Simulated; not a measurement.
# C₄H₆O: one molecule under many settings

How do the results and run time of C₄H₆O respond when the settings are drawn wide?

Program: an electronic-structure code, Gaussian basis. Level of theory: the settings change from run to run. These are calculated values, not measurements.

**1. The geometry**

The geometry comes from an earlier relaxation with PBE0-D4 in a triple-zeta def2 set; it is a stationary point, not always the lowest conformer.

SMILES `C/C=C/C=O`, 11 atoms, charge 0, spin multiplicity 1.

Atoms are counted from 1 here; the program's logs count them from 0.

Bond lengths: C1–C2 1.483 Å, C1–H6 1.090 Å, C1–H7 1.095 Å, C1–H8 1.095 Å, C2–C3 1.334 Å, C2–H9 1.090 Å, C3–C4 1.461 Å, C3–H10 1.086 Å, C4–O5 1.206 Å, C4–H11 1.113 Å. Angles: C2–C1–H6 111.9°, C2–C1–H7 110.5°, C2–C1–H8 110.6°, H6–C1–H7 108.7°, H6–C1–H8 108.7°, H7–C1–H8 106.3°, C1–C2–C3 125.9°, C1–C2–H9 116.5°, C3–C2–H9 117.6°, C2–C3–C4 120.6°, C2–C3–H10 122.2°, C4–C3–H10 117.2°, C3–C4–O5 124.8°, C3–C4–H11 114.4°, O5–C4–H11 120.8°.

Geometry (Å):

```
C    -0.43193    0.40038    1.65414
C    -0.15446   -0.28523    0.36922
C     0.27299    0.29814   -0.75134
C     0.50821   -0.49197   -1.95712
O     0.89143   -0.04382   -3.00875
H    -0.23531    1.47130    1.59460
H    -1.47522    0.25193    1.95085
H     0.17934   -0.02444    2.45672
H    -0.31844   -1.36285    0.34664
H     0.46058    1.36631   -0.81339
H     0.30280   -1.57977   -1.84156
```

**2. MP2/aug-cc-pVTZ**

This run has charge -1, multiplicity 2, the search for lower states set to full.

The input, in.yaml:

```yaml
crystal:
  periodic: [false, false, false]
  atoms:
    - {symbol: C, position_ang: [-0.431929, 0.400383, 1.654138]}
    - {symbol: C, position_ang: [-0.154461, -0.285227, 0.369222]}
    - {symbol: C, position_ang: [0.272995, 0.298142, -0.751338]}
    - {symbol: C, position_ang: [0.508212, -0.491972, -1.957118]}
    - {symbol: O, position_ang: [0.891433, -0.043822, -3.008753]}
    - {symbol: H, position_ang: [-0.235311, 1.471296, 1.594604]}
    - {symbol: H, position_ang: [-1.475223, 0.251934, 1.950851]}
    - {symbol: H, position_ang: [0.179337, -0.024438, 2.456718]}
    - {symbol: H, position_ang: [-0.318435, -1.362851, 0.346642]}
    - {symbol: H, position_ang: [0.460578, 1.366311, -0.813392]}
    - {symbol: H, position_ang: [0.302804, -1.579769, -1.841555]}
basis:
  gaussian: {orbitals: aug-cc-pVTZ}
total_charge: -1
magnetization: {spin_polarized: true, initial_magnetization: 1}
hamiltonian: {xc: {name: HF}}
correlation: {method: mp2}
scf: {lower_state_search: full}
output: {forces: true}
```

Run with:

```sh
> dft run in.yaml --threads 4 --pin off --events-out ev --progress --plain --max-ram 10444MiB
```

Log:

```text
Functional definition: HF
  name "HF"
  cite "Fock, Z. Phys. 61, 126 (1930) doi:10.1007/BF01340294"
  parent pbe
  exchange = exact_x
  correlation = 0
2111 factors; integrals over basis functions are off by at most 1.1e-3 eV
mean field evaluation 1: about -6250.9929 eV, gradient 2.4e1 eV
mean field evaluation 2: about -6250.9937 eV, gradient 2.4e1 eV
mean field evaluation 4: about -6254.2963 eV, gradient 3.9e0 eV
mean field evaluation 8: about -6254.4370 eV, gradient 2.5e-1 eV
mean field evaluation 16: about -6254.0758 eV, gradient 6.2e0 eV
mean field evaluation 32: about -6254.8839 eV, gradient 3.3e0 eV
mean field evaluation 64: about -6255.0535 eV, gradient 4.0e-2 eV
mean field evaluation 96: about -6255.0506 eV, gradient 8.7e-2 eV
mean field evaluation 128: about -6255.0535 eV, gradient 3.9e-2 eV
mean field evaluation 160: about -6245.7980 eV, gradient 3.9e1 eV
mean field evaluation 192: about -6255.0536 eV, gradient 9.1e-5 eV
mean field evaluation 224: about -6255.0536 eV, gradient 1.6e-2 eV
a density is far from that of the atoms, so the factors are made again for it
2174 factors; integrals over basis functions are off by at most 1.1e-3 eV
mean field evaluation 256: about -6254.2962 eV, gradient 3.9e0 eV
mean field evaluation 288: about -6255.0496 eV, gradient 1.7e-1 eV
mean field evaluation 320: about -6254.8783 eV, gradient 7.4e-1 eV
mean field evaluation 352: about -6254.4279 eV, gradient 4.8e-1 eV
mean field evaluation 384: about -6255.0536 eV, gradient 4.6e-3 eV
mean field evaluation 416: about -6255.0413 eV, gradient 2.8e-1 eV
mean field -6255.05358860 eV, -229.8689795535 hartree, gradient 2.5e-6 eV, S^2 0.751578; 17 other end points of the search recorded, 0 dependent functions left out
5 core orbitals not correlated: weight in the atoms' cores, before any rotation towards them, 1.000 or more for the frozen orbitals, at most 0.000 for the correlated occupied ones
reference -6255.05358860 eV, -229.8689795535 hartree; 15, 14 occupied and 348, 349 virtual orbitals, 2174 factors
second order -24.48614474 eV of doubles, -0.00000000 eV of singles
the calculation of the forces begins
Total energy: -6279.53973334 eV, -230.7688287753 hartree
Atom 0 at    -0.431929     0.400383     1.654138 Å, force    -0.013438     0.129234     0.117952 eV/Å
Atom 1 at    -0.154461    -0.285227     0.369222 Å, force    -0.054089    -0.213430     0.059985 eV/Å
Atom 2 at     0.272995     0.298142    -0.751338 Å, force     0.071374     0.224732    -0.108838 eV/Å
Atom 3 at     0.508212    -0.491972    -1.957118 Å, force    -0.416677    -0.541751     1.100558 eV/Å
Atom 4 at     0.891433    -0.043822    -3.008753 Å, force     0.415571     0.399669    -1.178774 eV/Å
Atom 5 at    -0.235311     1.471296     1.594604 Å, force    -0.010314    -0.041837     0.008247 eV/Å
Atom 6 at    -1.475223     0.251934     1.950851 Å, force     0.053783    -0.034912    -0.000779 eV/Å
Atom 7 at     0.179337    -0.024438     2.456718 Å, force    -0.050324    -0.014929    -0.033836 eV/Å
Atom 8 at    -0.318435    -1.362851     0.346642 Å, force     0.013208     0.087894    -0.000131 eV/Å
Atom 9 at     0.460578     1.366311    -0.813392 Å, force    -0.028321    -0.133764     0.024082 eV/Å
Atom 10 at     0.302804    -1.579769    -1.841555 Å, force     0.019227     0.139094     0.011534 eV/Å
Dipole moment:     0.629967     0.055910    -2.082380 e Å
```

Wall time 6.1 min (4 threads of Arm Neoverse V1, shared host); peak memory 1.9 GiB.

Largest force 1.312 eV/Å, ⟨S²⟩ 0.752.

**3. wPBEh/aug-cc-pVTZ**

Changes to in.yaml since step 2:

```diff
@@ -16,7 +16,2 @@
   gaussian: {orbitals: aug-cc-pVTZ}
-total_charge: -1
-magnetization: {spin_polarized: true, initial_magnetization: 1}
-hamiltonian: {xc: {name: HF}}
-correlation: {method: mp2}
-scf: {lower_state_search: full}
-output: {forces: true}
+hamiltonian: {xc: {name: wPBEh}}
```

Same command.

Log:

```text
Functional definition: wPBEh
  name "wPBEh"
  cite "Heyd, Scuseria & Ernzerhof, J. Chem. Phys. 118, 8207 (2003) doi:10.1063/1.1564060"
  cite "Krukau, Vydrov, Izmaylov & Scuseria, J. Chem. Phys. 125, 224106 (2006) doi:10.1063/1.2404663"
  cite "Heyd & Scuseria, J. Chem. Phys. 120, 7274 (2004) doi:10.1063/1.1668634"
  cite "Ernzerhof & Perdew, J. Chem. Phys. 109, 3313 (1998) doi:10.1063/1.476928"
  cite "Perdew, Burke & Ernzerhof, Phys. Rev. Lett. 77, 3865 (1996) doi:10.1103/PhysRevLett.77.3865"
  parent pbe
  parameter a = 0.25
  parameter omega = 0.11/bohr
  exchange = wpbe_x - a*pbe_x_sr(omega) + a*exact_x_sr(omega)
  correlation = pbe_c
1391 factors; their error is unknown
159 factors; integrals over basis functions are off by at most 1.3e-6 eV
mean field evaluation 1: about -6277.5710 eV, gradient 6.7e1 eV
mean field evaluation 2: about -6272.6912 eV, gradient 8.2e1 eV
mean field evaluation 4: about -6287.5550 eV, gradient 7.2e0 eV
mean field evaluation 8: about -6287.6586 eV, gradient 3.1e-1 eV
mean field evaluation 16: about -6287.6384 eV, gradient 2.7e-4 eV
mean field -6287.63837046 eV, -231.0664482002 hartree, gradient 2.5e-5 eV, S^2 0.000000; 0 other end points of the search recorded, 0 dependent functions left out
reference -6287.63843465 eV, -231.0664505590 hartree; 19, 19 occupied and 349, 349 virtual orbitals, 1391 factors
Total energy: -6287.63843465 eV, -231.0664505590 hartree
```

It took 5.5 s on 4 threads of Arm Neoverse V1, shared host; peak memory 0.92 GiB.

**4. wB97X/aug-pcseg-2**

This run has multiplicity 3, atoms shaken by 0.08 Å.

The input, in.yaml:

```yaml
crystal:
  periodic: [false, false, false]
  atoms:
    - {symbol: C, position_ang: [-0.456595, 0.429550, 1.726702]}
    - {symbol: C, position_ang: [-0.168291, -0.278043, 0.366388]}
    - {symbol: C, position_ang: [0.203405, 0.225975, -0.811388]}
    - {symbol: C, position_ang: [0.542872, -0.450834, -1.948765]}
    - {symbol: O, position_ang: [0.936765, -0.181520, -3.090944]}
    - {symbol: H, position_ang: [-0.279018, 1.547720, 1.457408]}
    - {symbol: H, position_ang: [-1.445995, 0.268577, 1.947301]}
    - {symbol: H, position_ang: [0.215781, -0.086959, 2.365747]}
    - {symbol: H, position_ang: [-0.283575, -1.351041, 0.250107]}
    - {symbol: H, position_ang: [0.455498, 1.357430, -0.793687]}
    - {symbol: H, position_ang: [0.406956, -1.638256, -1.749694]}
basis:
  gaussian: {orbitals: aug-pcseg-2}
magnetization: {spin_polarized: true, initial_magnetization: 2}
hamiltonian: {xc: {name: wB97X}}
output: {forces: true}
```

Same command.

Log:

```text
Functional definition: wB97X
  name "wB97X"
  cite "Chai & Head-Gordon, J. Chem. Phys. 128, 084106 (2008) doi:10.1063/1.2834918"
  cite "Becke, J. Chem. Phys. 107, 8554 (1997) doi:10.1063/1.475007"
  parameter omega = 0.3/bohr
  parameter cx = 0.157706
  parameter cx1 = 0.726479
  parameter cx2 = 1.04760
  parameter cx3 = -5.70635
  parameter cx4 = 13.2794
  parameter css1 = -4.33879
  parameter css2 = 18.2308
  parameter css3 = -31.7430
  parameter css4 = 17.2901
  parameter cos1 = 2.37031
  parameter cos2 = -11.3995
  parameter cos3 = 6.58405
  parameter cos4 = -3.78132
  # The coefficients of nought are those of the uniform gas.
  exchange = spin_sum(e_x_unif_sr(omega)*poly(b97_u_x, 1 - cx, cx1, cx2, cx3, cx4)) + cx*exact_x_sr(omega)
      + exact_x_lr(omega)
  correlation = spin_sum(e_c_pw_same_spin*poly(b97_u_same, 1, css1, css2, css3, css4))
      + integral(e_c_pw_opposite_spin*poly(b97_u_opposite, 1, cos1, cos2, cos3, cos4))
1373 factors; their error is unknown
671 factors; integrals over basis functions are off by at most 2.8e-5 eV
mean field evaluation 1: about -6282.8472 eV, gradient 3.5e1 eV
mean field evaluation 2: about -6285.7073 eV, gradient 2.6e1 eV
mean field evaluation 4: about -6288.7653 eV, gradient 2.2e0 eV
mean field evaluation 8: about -6288.8447 eV, gradient 2.8e-1 eV
mean field evaluation 16: about -6288.8133 eV, gradient 9.2e-3 eV
mean field evaluation 32: about -6288.7729 eV, gradient 2.5e0 eV
mean field -6288.81329847 eV, -231.1096260079 hartree, gradient 3.4e-5 eV, S^2 2.041326; 2 other end points of the search recorded, 0 dependent functions left out
the calculation of the forces begins
reference -6288.81324428 eV, -231.1096240166 hartree; 20, 18 occupied and 348, 350 virtual orbitals, 1373 factors
Total energy: -6288.81324428 eV, -231.1096240166 hartree
Atom 0 at    -0.456595     0.429550     1.726702 Å, force     2.398512     1.278284    -4.766465 eV/Å
Atom 1 at    -0.168291    -0.278043     0.366388 Å, force    -1.122829    -1.397504     1.653122 eV/Å
Atom 2 at     0.203405     0.225975    -0.811388 Å, force     1.584003     5.073816    -0.333057 eV/Å
Atom 3 at     0.542872    -0.450834    -1.948765 Å, force    -1.248004    -3.835530     2.568363 eV/Å
Atom 4 at     0.936765    -0.181520    -3.090944 Å, force     0.804856     0.639056    -2.261599 eV/Å
Atom 5 at    -0.279018     1.547720     1.457408 Å, force    -0.056426    -1.863536     1.342472 eV/Å
Atom 6 at    -1.445995     0.268577     1.947301 Å, force    -2.331873    -0.265981     0.959816 eV/Å
Atom 7 at     0.215781    -0.086959     2.365747 Å, force     0.515699     0.408907     1.306835 eV/Å
Atom 8 at    -0.283575    -1.351041     0.250107 Å, force    -0.297507    -0.337180     0.949594 eV/Å
Atom 9 at     0.455498     1.357430    -0.793687 Å, force    -0.613486    -1.731166    -0.462879 eV/Å
Atom 10 at     0.406956    -1.638256    -1.749694 Å, force     0.367057     2.030835    -0.956201 eV/Å
Dipole moment:    -0.064221    -0.123470     0.238085 e Å
```

Run time: 61 s. Hardware: 4 threads of Arm Neoverse V1, shared host; peak memory 2.4 GiB.

Largest force 5.487 eV/Å, dipole 1.32 D, ⟨S²⟩ 2.041.

**5. wB97X/cc-pVTZ-DK**

Set apart from the defaults: multiplicity 3.

The input, in.yaml:

```yaml
crystal:
  periodic: [false, false, false]
  atoms:
    - {symbol: C, position_ang: [-0.431929, 0.400383, 1.654138]}
    - {symbol: C, position_ang: [-0.154461, -0.285227, 0.369222]}
    - {symbol: C, position_ang: [0.272995, 0.298142, -0.751338]}
    - {symbol: C, position_ang: [0.508212, -0.491972, -1.957118]}
    - {symbol: O, position_ang: [0.891433, -0.043822, -3.008753]}
    - {symbol: H, position_ang: [-0.235311, 1.471296, 1.594604]}
    - {symbol: H, position_ang: [-1.475223, 0.251934, 1.950851]}
    - {symbol: H, position_ang: [0.179337, -0.024438, 2.456718]}
    - {symbol: H, position_ang: [-0.318435, -1.362851, 0.346642]}
    - {symbol: H, position_ang: [0.460578, 1.366311, -0.813392]}
    - {symbol: H, position_ang: [0.302804, -1.579769, -1.841555]}
basis:
  gaussian: {orbitals: cc-pVTZ-DK}
magnetization: {spin_polarized: true, initial_magnetization: 2}
hamiltonian: {xc: {name: wB97X}}
output: {forces: true}
```

The command is unchanged.

Log:

```text
Functional definition: wB97X
  name "wB97X"
  cite "Chai & Head-Gordon, J. Chem. Phys. 128, 084106 (2008) doi:10.1063/1.2834918"
  cite "Becke, J. Chem. Phys. 107, 8554 (1997) doi:10.1063/1.475007"
  parameter omega = 0.3/bohr
  parameter cx = 0.157706
  parameter cx1 = 0.726479
  parameter cx2 = 1.04760
  parameter cx3 = -5.70635
  parameter cx4 = 13.2794
  parameter css1 = -4.33879
  parameter css2 = 18.2308
  parameter css3 = -31.7430
  parameter css4 = 17.2901
  parameter cos1 = 2.37031
  parameter cos2 = -11.3995
  parameter cos3 = 6.58405
  parameter cos4 = -3.78132
  # The coefficients of nought are those of the uniform gas.
  exchange = spin_sum(e_x_unif_sr(omega)*poly(b97_u_x, 1 - cx, cx1, cx2, cx3, cx4)) + cx*exact_x_sr(omega)
      + exact_x_lr(omega)
  correlation = spin_sum(e_c_pw_same_spin*poly(b97_u_same, 1, css1, css2, css3, css4))
      + integral(e_c_pw_opposite_spin*poly(b97_u_opposite, 1, cos1, cos2, cos3, cos4))
1187 factors; their error is unknown
309 factors; integrals over basis functions are off by at most 8.9e-6 eV
mean field evaluation 1: about -6287.7286 eV, gradient 3.1e1 eV
mean field evaluation 2: about -6289.7477 eV, gradient 2.5e1 eV
mean field evaluation 4: about -6292.3374 eV, gradient 2.1e0 eV
mean field evaluation 8: about -6292.4102 eV, gradient 2.4e-1 eV
mean field evaluation 16: about -6292.3947 eV, gradient 2.9e-3 eV
mean field evaluation 32: about -6292.1916 eV, gradient 1.9e0 eV
mean field -6292.39474904 eV, -231.2412418888 hartree, gradient 3.8e-5 eV, S^2 2.039748; 2 other end points of the search recorded, 0 dependent functions left out
the calculation of the forces begins
reference -6292.39472046 eV, -231.2412408387 hartree; 20, 18 occupied and 214, 216 virtual orbitals, 1187 factors
Total energy: -6292.39472046 eV, -231.2412408387 hartree
Relativity: scalar
Atom 0 at    -0.431929     0.400383     1.654138 Å, force    -0.073639    -0.016947     0.213888 eV/Å
Atom 1 at    -0.154461    -0.285227     0.369222 Å, force    -0.434440    -0.856300     1.013203 eV/Å
Atom 2 at     0.272995     0.298142    -0.751338 Å, force     0.598693    -0.342838    -2.184831 eV/Å
Atom 3 at     0.508212    -0.491972    -1.957118 Å, force    -2.134296    -1.315121     6.478654 eV/Å
Atom 4 at     0.891433    -0.043822    -3.008753 Å, force     1.833885     1.821660    -5.196881 eV/Å
Atom 5 at    -0.235311     1.471296     1.594604 Å, force    -0.011262    -0.012072     0.032022 eV/Å
Atom 6 at    -1.475223     0.251934     1.950851 Å, force     0.034141     0.106988     0.029329 eV/Å
Atom 7 at     0.179337    -0.024438     2.456718 Å, force    -0.007573     0.114844     0.012614 eV/Å
Atom 8 at    -0.318435    -1.362851     0.346642 Å, force    -0.003818     0.126722     0.076269 eV/Å
Atom 9 at     0.460578     1.366311    -0.813392 Å, force    -0.001199    -0.105048    -0.053747 eV/Å
Atom 10 at     0.302804    -1.579769    -1.841555 Å, force     0.199508     0.478113    -0.420519 eV/Å
Dipole moment:    -0.070669    -0.132674     0.165722 e Å
```

Run time: 26 s. Hardware: 4 threads of Arm Neoverse V1, shared host; peak memory 1.1 GiB.

Largest force 6.947 eV/Å, dipole 1.07 D, ⟨S²⟩ 2.040.

**6. wB97/x2c-TZVPPall**

Set apart from the defaults: charge -1, multiplicity 2, atoms shaken by 0.03 Å.

The input, in.yaml:

```yaml
crystal:
  periodic: [false, false, false]
  atoms:
    - {symbol: C, position_ang: [-0.442274, 0.407148, 1.708362]}
    - {symbol: C, position_ang: [-0.139879, -0.288411, 0.354939]}
    - {symbol: C, position_ang: [0.306366, 0.353555, -0.749932]}
    - {symbol: C, position_ang: [0.493955, -0.485817, -1.973913]}
    - {symbol: O, position_ang: [0.884541, -0.092710, -2.998182]}
    - {symbol: H, position_ang: [-0.263024, 1.466787, 1.562157]}
    - {symbol: H, position_ang: [-1.525545, 0.190355, 1.962727]}
    - {symbol: H, position_ang: [0.198914, 0.031979, 2.435804]}
    - {symbol: H, position_ang: [-0.322940, -1.353491, 0.338378]}
    - {symbol: H, position_ang: [0.450915, 1.358280, -0.820531]}
    - {symbol: H, position_ang: [0.284265, -1.568170, -1.872098]}
basis:
  gaussian: {orbitals: x2c-TZVPPall}
total_charge: -1
magnetization: {spin_polarized: true, initial_magnetization: 1}
hamiltonian: {xc: {name: wB97}}
output: {forces: true}
```

The command is unchanged.

Log:

```text
Functional definition: wB97
  name "wB97"
  cite "Chai & Head-Gordon, J. Chem. Phys. 128, 084106 (2008) doi:10.1063/1.2834918"
  cite "Becke, J. Chem. Phys. 107, 8554 (1997) doi:10.1063/1.475007"
  parameter omega = 0.4/bohr
  parameter cx1 = 1.13116
  parameter cx2 = -2.74915
  parameter cx3 = 12.0900
  parameter cx4 = -5.71642
  parameter css1 = -2.55352
  parameter css2 = 11.8926
  parameter css3 = -26.9452
  parameter css4 = 17.0927
  parameter cos1 = 3.99051
  parameter cos2 = -17.0066
  parameter cos3 = 1.07292
  parameter cos4 = 8.88211
  # The coefficients of nought are those of the uniform gas.
  exchange = spin_sum(e_x_unif_sr(omega)*poly(b97_u_x, 1, cx1, cx2, cx3, cx4)) + exact_x_lr(omega)
  correlation = spin_sum(e_c_pw_same_spin*poly(b97_u_same, 1, css1, css2, css3, css4))
      + integral(e_c_pw_opposite_spin*poly(b97_u_opposite, 1, cos1, cos2, cos3, cos4))
1225 factors; their error is unknown
379 factors; integrals over basis functions are off by at most 1.8e-5 eV
mean field evaluation 1: about -6292.6197 eV, gradient 2.5e1 eV
mean field evaluation 2: about -6293.6742 eV, gradient 2.3e1 eV
mean field evaluation 4: about -6295.3360 eV, gradient 1.8e0 eV
mean field evaluation 8: about -6295.3575 eV, gradient 9.9e-2 eV
mean field evaluation 16: about -6295.3281 eV, gradient 9.1e-3 eV
mean field -6295.32806108 eV, -231.3490391182 hartree, gradient 1.0e-5 eV, S^2 0.770500; 0 other end points of the search recorded, 0 dependent functions left out
the calculation of the forces begins
reference -6295.32805115 eV, -231.3490387531 hartree; 20, 19 occupied and 219, 220 virtual orbitals, 1225 factors
Total energy: -6295.32805115 eV, -231.3490387531 hartree
Relativity: scalar
Atom 0 at    -0.442274     0.407148     1.708362 Å, force    -1.820862    -0.716177    -3.034103 eV/Å
Atom 1 at    -0.139879    -0.288411     0.354939 Å, force    -0.915500     0.259673     3.473237 eV/Å
Atom 2 at     0.306366     0.353555    -0.749932 Å, force    -0.010707    -4.911547    -3.355520 eV/Å
Atom 3 at     0.493955    -0.485817    -1.973913 Å, force    -2.136314     0.317787     7.984807 eV/Å
Atom 4 at     0.884541    -0.092710    -2.998182 Å, force     2.743698     2.559441    -7.695389 eV/Å
Atom 5 at    -0.263024     1.466787     1.562157 Å, force    -0.189812     0.381239     0.279768 eV/Å
Atom 6 at    -1.525545     0.190355     1.962727 Å, force     1.014028     0.546273     0.239841 eV/Å
Atom 7 at     0.198914     0.031979     2.435804 Å, force     1.073207    -0.592904     1.866525 eV/Å
Atom 8 at    -0.322940    -1.353491     0.338378 Å, force     0.009180    -0.281167    -0.103302 eV/Å
Atom 9 at     0.450915     1.358280    -0.820531 Å, force     0.526943     2.920888    -0.218281 eV/Å
Atom 10 at     0.284265    -1.568170    -1.872098 Å, force    -0.293860    -0.483507     0.562417 eV/Å
Dipole moment:    -0.227465     0.038249     0.776628 e Å
```

Run time: 12 s. Hardware: 4 threads of Arm Neoverse V1, shared host; peak memory 0.54 GiB.

Largest force 8.561 eV/Å, ⟨S²⟩ 0.770.

[end of part 1 of 2]
